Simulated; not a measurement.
# C2H4S2: a spread of methods and bases, part 2 of 2

Gaussian basis; the settings change from run to run. Earlier steps stand in the parts before.

## (6) wB97M-V/def2-SVPD

This run has coordinates scaled by 0.96, density fitting with cc-pVTZ-jkfit.

The input, in.yaml:

```yaml
crystal:
  periodic: [false, false, false]
  atoms:
    - {symbol: C, position_ang: [-0.243996, 0.947256, -0.588604]}
    - {symbol: C, position_ang: [-0.101761, -0.193780, -0.031319]}
    - {symbol: S, position_ang: [1.360104, -0.982161, 0.255661]}
    - {symbol: S, position_ang: [-1.450909, -1.123621, 0.378796]}
    - {symbol: H, position_ang: [0.568794, 1.471878, -0.969268]}
    - {symbol: H, position_ang: [-1.187334, 1.373110, -0.681644]}
    - {symbol: H, position_ang: [2.120830, 0.048753, 0.100471]}
    - {symbol: H, position_ang: [-0.977310, -1.596251, 1.482438]}
basis:
  gaussian: {orbitals: def2-SVPD, fitting: {mean_field: cc-pVTZ-jkfit}}
hamiltonian: {xc: {name: wB97M-V}}
output: {forces: true}
```

Command:

```console
> dft run in.yaml --threads 2 --pin off --events-out ev --progress --plain --max-ram 4352MiB
```

Output (excerpt; [...] marks lines left out):

```text
Functional definition: wB97M-V
  name "wB97M-V"
  cite "Mardirossian & Head-Gordon, J. Chem. Phys. 144, 214110 (2016) doi:10.1063/1.4952647"
  cite "Becke, J. Chem. Phys. 107, 8554 (1997) doi:10.1063/1.475007"
  cite "Vydrov & Van Voorhis, J. Chem. Phys. 133, 244103 (2010) doi:10.1063/1.3521275"
  # Of w^i u^j: cxij and so on, Table III.
[...]
  gx(w, u) = 1 - cx + cx01*u + cx10*w
  gss(w, u) = css00 + css04*u^4 + css10*w + css20*w^2 + css43*w^4*u^3
  gos(w, u) = cos00 + cos10*w + (cos20 + cos21*u)*w^2 + (cos60 + cos61*u)*w^6
[...]
      + integral(e_c_pw_mod_opposite_spin*gos(b97_w_opposite, b97_u_opposite)) + vv10(b, c)
520 factors; integrals over basis functions are off by at most 2.7e-1 eV
520 factors; integrals over basis functions are off by at most 1.1e-3 eV
[...]
mean field -23798.41041109 eV, -874.5754514655 hartree, gradient 5.7e-5 eV, S^2 0.000000; 0 other end points of the search recorded, 0 dependent functions left out
[...]
reference -23798.41047898 eV, -874.5754539606 hartree; 24, 24 occupied and 102, 102 virtual orbitals, 520 factors
Total energy: -23798.41047898 eV, -874.5754539606 hartree
Atom 0 at    -0.243996     0.947256    -0.588604 Å, force    -0.209214     2.183003    -1.055187 eV/Å
Atom 1 at    -0.101761    -0.193780    -0.031319 Å, force     0.220919    -1.411591     0.812284 eV/Å
Atom 2 at     1.360104    -0.982161     0.255661 Å, force     1.447208    -2.580446     0.647508 eV/Å
Atom 3 at    -1.450909    -1.123621     0.378796 Å, force    -2.920611    -0.846438    -0.801422 eV/Å
Atom 4 at     0.568794     1.471878    -0.969268 Å, force     1.573268     1.094128    -0.765943 eV/Å
Atom 5 at    -1.187334     1.373110    -0.681644 Å, force    -1.839071     0.901149    -0.214907 eV/Å
Atom 6 at     2.120830     0.048753     0.100471 Å, force     1.158170     1.394638    -0.200907 eV/Å
Atom 7 at    -0.977310    -1.596251     1.482438 Å, force     0.569329    -0.734443     1.578575 eV/Å
Dipole moment:     0.156204     0.212387     0.050761 e Å
```

Wall time 8.5 s (2 threads of Arm Neoverse V1, shared host).

Largest force 3.145 eV/Å, dipole 1.29 D.

## (7) wB97/cc-pVTZ-DK

The input, in.yaml:

```yaml
crystal:
  periodic: [false, false, false]
  atoms:
    - {symbol: C, position_ang: [-0.254163, 0.986725, -0.613130]}
    - {symbol: C, position_ang: [-0.106001, -0.201854, -0.032624]}
    - {symbol: S, position_ang: [1.416775, -1.023085, 0.266313]}
    - {symbol: S, position_ang: [-1.511363, -1.170439, 0.394579]}
    - {symbol: H, position_ang: [0.592493, 1.533206, -1.009654]}
    - {symbol: H, position_ang: [-1.236807, 1.430323, -0.710046]}
    - {symbol: H, position_ang: [2.209198, 0.050784, 0.104657]}
    - {symbol: H, position_ang: [-1.018031, -1.662761, 1.544206]}
basis:
  gaussian: {orbitals: cc-pVTZ-DK}
hamiltonian: {xc: {name: wB97}}
```

The command is unchanged.

Output (excerpt; [...] marks lines left out):

```text
Functional definition: wB97
  name "wB97"
  cite "Chai & Head-Gordon, J. Chem. Phys. 128, 084106 (2008) doi:10.1063/1.2834918"
  cite "Becke, J. Chem. Phys. 107, 8554 (1997) doi:10.1063/1.475007"
[...]
  # The coefficients of nought are those of the uniform gas.
[...]
      + integral(e_c_pw_opposite_spin*poly(b97_u_opposite, 1, cos1, cos2, cos3, cos4))
1110 factors; their error is unknown
322 factors; integrals over basis functions are off by at most 2.3e-5 eV
[...]
mean field -23870.38485189 eV, -877.2204633791 hartree, gradient 4.9e-5 eV, S^2 0.000000; 0 other end points of the search recorded, 0 dependent functions left out
reference -23870.38484277 eV, -877.2204630437 hartree; 24, 24 occupied and 160, 160 virtual orbitals, 1110 factors
Total energy: -23870.38484277 eV, -877.2204630437 hartree
Relativity: scalar
```

Wall time 7.5 s (2 threads of Arm Neoverse V1, shared host).

## (8) HSE06/STO-3G

Edit in.yaml of step 7 so:

```diff
@@ -12,3 +12,4 @@
 basis:
-  gaussian: {orbitals: cc-pVTZ-DK}
-hamiltonian: {xc: {name: wB97}}
+  gaussian: {orbitals: STO-3G}
+hamiltonian: {xc: {name: HSE06}}
+output: {forces: true}
```

The command is unchanged.

Output (excerpt; [...] marks lines left out):

```text
Functional definition: HSE06
  name "HSE06"
  cite "Heyd, Scuseria & Ernzerhof, J. Chem. Phys. 118, 8207 (2003) doi:10.1063/1.1564060"
  cite "Krukau, Vydrov, Izmaylov & Scuseria, J. Chem. Phys. 125, 224106 (2006) doi:10.1063/1.2404663"
  cite "Heyd & Scuseria, J. Chem. Phys. 120, 7274 (2004) doi:10.1063/1.1668634"
  cite "Ernzerhof & Perdew, J. Chem. Phys. 109, 3313 (1998) doi:10.1063/1.476928"
  cite "Perdew, Burke & Ernzerhof, Phys. Rev. Lett. 77, 3865 (1996) doi:10.1103/PhysRevLett.77.3865"
  parent pbe
[...]
  # The whole range is PBE's own exchange, as in plane waves. The composition of these papers is wPBEh.
[...]
385 factors; integrals over basis functions are off by at most 3.7e-5 eV
67 factors; integrals over basis functions are off by at most 2.0e-7 eV
[...]
mean field -23533.12388107 eV, -864.8263513051 hartree, gradient 3.4e-5 eV, S^2 0.000000; 0 other end points of the search recorded, 0 dependent functions left out
[...]
reference -23533.12390016 eV, -864.8263520065 hartree; 24, 24 occupied and 8, 8 virtual orbitals, 385 factors
Total energy: -23533.12390016 eV, -864.8263520065 hartree
Atom 0 at    -0.254163     0.986725    -0.613130 Å, force     0.078327     0.178214    -0.101724 eV/Å
Atom 1 at    -0.106001    -0.201854    -0.032624 Å, force     0.049716    -0.309279     0.227130 eV/Å
Atom 2 at     1.416775    -1.023085     0.266313 Å, force     0.516051    -0.586150     0.216972 eV/Å
Atom 3 at    -1.511363    -1.170439     0.394579 Å, force    -1.116460    -0.046474    -0.254925 eV/Å
Atom 4 at     0.592493     1.533206    -1.009654 Å, force     0.222913     0.322108    -0.103953 eV/Å
Atom 5 at    -1.236807     1.430323    -0.710046 Å, force    -0.284721     0.231006    -0.164231 eV/Å
Atom 6 at     2.209198     0.050784     0.104657 Å, force     0.187539     0.401481    -0.146487 eV/Å
Atom 7 at    -1.018031    -1.662761     1.544206 Å, force     0.346637    -0.190906     0.327219 eV/Å
Dipole moment:     0.184868     0.034052     0.131454 e Å
```

Run time: 0.85 s. Hardware: 2 threads of Arm Neoverse V1, shared host.

Largest force 1.146 eV/Å, dipole 1.10 D.

## (9) BHLYP/aug-cc-pVDZ

Set apart from the defaults: density fitting with cc-pVTZ-jkfit, D3(BJ) with three-body dispersion.

Edit in.yaml of step 8 so:

```diff
@@ -12,4 +12,3 @@
 basis:
-  gaussian: {orbitals: STO-3G}
-hamiltonian: {xc: {name: HSE06}}
-output: {forces: true}
+  gaussian: {orbitals: aug-cc-pVDZ, fitting: {mean_field: cc-pVTZ-jkfit}}
+hamiltonian: {xc: {name: BHLYP}, dispersion: d3bjatm}
```

The command is unchanged.

Output:

```text
Functional definition: BHLYP
  name "BHLYP"
  cite "Becke, J. Chem. Phys. 98, 1372 (1993) doi:10.1063/1.464304"
  cite "Becke, Phys. Rev. A 38, 3098 (1988) doi:10.1103/PhysRevA.38.3098"
  cite "Lee, Yang & Parr, Phys. Rev. B 37, 785 (1988) doi:10.1103/PhysRevB.37.785"
  parameter a = 0.5
  exchange = (1 - a)*b88_x + a*exact_x
  correlation = lyp_c
520 factors; integrals over basis functions are off by at most 3.0e-1 eV
mean field evaluation 1: about -23802.5407 eV, gradient 4.5e1 eV
mean field evaluation 2: about -23801.7394 eV, gradient 4.7e1 eV
mean field evaluation 4: about -23808.0141 eV, gradient 1.8e0 eV
mean field evaluation 8: about -23808.0268 eV, gradient 6.4e-2 eV
mean field -23808.02682958 eV, -874.9288483269 hartree, gradient 4.7e-5 eV, S^2 0.000000; 0 other end points of the search recorded, 0 dependent functions left out
reference -23808.02704557 eV, -874.9288562643 hartree; 24, 24 occupied and 112, 112 virtual orbitals, 520 factors
Total energy: -23808.33643585 eV, -874.9402261475 hartree
```

It took 2.1 s on 2 threads of Arm Neoverse V1, shared host.

## (10) LC-wPBE/cc-pVDZ

Edit in.yaml of step 9 so:

```diff
@@ -12,3 +12,4 @@
 basis:
-  gaussian: {orbitals: aug-cc-pVDZ, fitting: {mean_field: cc-pVTZ-jkfit}}
-hamiltonian: {xc: {name: BHLYP}, dispersion: d3bjatm}
+  gaussian: {orbitals: cc-pVDZ}
+hamiltonian: {xc: {name: LC-wPBE}}
+output: {forces: true}
```

Launched as before.

Output (excerpt; [...] marks lines left out):

```text
Functional definition: LC-wPBE
  name "LC-wPBE"
  cite "Vydrov & Scuseria, J. Chem. Phys. 125, 234109 (2006) doi:10.1063/1.2409292"
  cite "Heyd & Scuseria, J. Chem. Phys. 120, 7274 (2004) doi:10.1063/1.1668634"
  cite "Ernzerhof & Perdew, J. Chem. Phys. 109, 3313 (1998) doi:10.1063/1.476928"
  cite "Perdew, Burke & Ernzerhof, Phys. Rev. Lett. 77, 3865 (1996) doi:10.1103/PhysRevLett.77.3865"
  parent pbe
[...]
1094 factors; their error is unknown
322 factors; integrals over basis functions are off by at most 2.6e-5 eV
[...]
mean field -23801.43193909 eV, -874.6864905716 hartree, gradient 3.7e-5 eV, S^2 0.000000; 0 other end points of the search recorded, 0 dependent functions left out
[...]
reference -23801.43193910 eV, -874.6864905718 hartree; 24, 24 occupied and 60, 60 virtual orbitals, 1094 factors
Total energy: -23801.43193910 eV, -874.6864905718 hartree
Atom 0 at    -0.254163     0.986725    -0.613130 Å, force     0.039137    -0.174606     0.089511 eV/Å
Atom 1 at    -0.106001    -0.201854    -0.032624 Å, force    -0.042631     0.163022    -0.080737 eV/Å
Atom 2 at     1.416775    -1.023085     0.266313 Å, force     0.229357    -0.205095     0.026062 eV/Å
Atom 3 at    -1.511363    -1.170439     0.394579 Å, force    -0.324270    -0.092749    -0.041945 eV/Å
Atom 4 at     0.592493     1.533206    -1.009654 Å, force     0.252415     0.151334    -0.078969 eV/Å
Atom 5 at    -1.236807     1.430323    -0.710046 Å, force    -0.279603     0.095211    -0.034176 eV/Å
Atom 6 at     2.209198     0.050784     0.104657 Å, force     0.079508     0.099779    -0.007901 eV/Å
Atom 7 at    -1.018031    -1.662761     1.544206 Å, force     0.046088    -0.036895     0.128156 eV/Å
Dipole moment:     0.184193     0.223593     0.082038 e Å
```

It took 1.7 s on 2 threads of Arm Neoverse V1, shared host.

Largest force 0.340 eV/Å, dipole 1.45 D.

## (11) All runs side by side

| level | charge | multiplicity | geometry | functions | energy (eV) | time |
| --- | --- | --- | --- | --- | --- | --- |
| B3LYP5/def2-mTZVPP | 0 | 1 | relaxed | 112 | -23806.236 | 2.3 s |
| B97M-V/cc-pVTZ-DK | 0 | 1 | scaled | 184 | -23864.487 | 14 s |
| PBE0/def2-TZVP | 0 | 1 | relaxed | 160 | -23800.506 | 5.5 s |
| PBE0-DH/aug-cc-pVTZ | 0 | 1 | relaxed | 284 | -23799.876 | 65 s |
| wB97M-V/def2-SVPD | 0 | 1 | scaled | 126 | -23798.410 | 8.5 s |
| wB97/cc-pVTZ-DK | 0 | 1 | relaxed | 184 | -23870.385 | 7.5 s |
| HSE06/STO-3G | 0 | 1 | relaxed | 32 | -23533.124 | 0.85 s |
| BHLYP/aug-cc-pVDZ | 0 | 1 | relaxed | 136 | -23808.336 | 2.1 s |
| LC-wPBE/cc-pVDZ | 0 | 1 | relaxed | 84 | -23801.432 | 1.7 s |

## (12) Results

This closing draws on all 2 parts.

| quantity | value |
| --- | --- |
| runs | 9 |
| quickest | HSE06/STO-3G, 0.85 s |
| slowest | PBE0-DH/aug-cc-pVTZ, 65 s |
| spread of total energies, same state and geometry | 337.3 eV |
| dipole, same state and geometry | 1.10 to 1.45 D |

Run time spans a factor of 76, from HSE06/STO-3G to PBE0-DH/aug-cc-pVTZ. The jobs differ in tasks and options as well as level. The totals spread over 337 eV; they can't be compared across methods or bases. Some of these runs are scalar-relativistic and others not, which shifts the totals of all-electron atoms past neon by eV; core potentials, where a basis has them, take the core out of the total altogether. At the PBE0-D4/def2-TZVP geometry and in the same state, runs without warnings or point charges leave forces up to 1.15 eV/Å (HSE06/STO-3G), against 3.1 eV/Å where the atoms were moved. At that geometry and state the dipole changes by 31 % between the lowest and highest value.
